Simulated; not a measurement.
Here is the system:

CaB₆:
Space group Pm-3m (No. 221); a = b = c = 4.1481 Å, α = β = γ = 90.00°

```csv
atom,site,symmetry,x,y,z
Ca,1a,m-3m,0.0000,0.0000,0.0000
B,6f,4m.m,0.2018,0.5000,0.5000
```

This is the PBE-relaxed structure.

Question: All from plane-wave PAW PBE, unless another level is named. Estimate the electronic character.

Answer: no gap, with almost no states at the Fermi level (zero-gap or semimetallic).

Question: Predict the formation energy from the elements (no fitted shifts).

Answer: -410 meV/atom.

The cell was relaxed with PBE under the symmetry of its start. The measured gap is 1.00 eV (temperature not stated; as given in Zhigang Wu, D. J. Singh, R. E. Cohen, Physical Review B (2004), arXiv:cond-mat/0401246), which this level misses. The references are the lowest solids computed at this level, not always the standard phases.

Potentials: the later of the program's two PAW sets.
